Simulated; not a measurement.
A calculation on 1T (CdI2-type) PtSe2 returned lattice constant a 3.772 Å, lattice parameter c 4.823 Å, equilibrium volume per atom 19.80 Å³/atom.

For reference: lattice constant a 3.727 Å (measured, temperature not stated, no zero-point or thermal correction; as tabulated in Björkman (2014), arXiv:1406.2436); lattice parameter c 5.074 Å (measured, temperature not stated, zero-point anharmonic expansion removed (computed with revB86b-DF2); no thermal correction; as tabulated in Björkman (2014), arXiv:1406.2436).

Q: Which level of theory produced these numbers?
A) HSE06-D3(BJ)
B) LDA
C) HSE06
D) PBE-D3(BJ)

A: D, PBE-D3(BJ)

The others give: HSE06 3.695 Å, 6.560 Å, 25.85 Å³/atom; LDA 3.741 Å, 4.762 Å, 19.24 Å³/atom; HSE06-D3(BJ) 3.717 Å, 4.781 Å, 19.07 Å³/atom.

Unless a cell is named, each level is at its own relaxed cell (HSE06 25.85, HSE06-D3(BJ) 19.07, LDA 19.24, PBE-D3(BJ) 19.80 Å³/atom).

Caveats: LDA has no dispersion term either, though it tends to give short spacings of layers, chains or molecules (LDA); exact exchange on metals is sensitive to the k mesh and can open a false gap (HSE06-D3(BJ)); the cell comes from a level without a dispersion term, which matters for the spacing of layers, chains or molecules (HSE06). The program's density-functional and Hartree–Fock values are scalar-relativistic unless marked +SOC, with PAW data made under PBE.
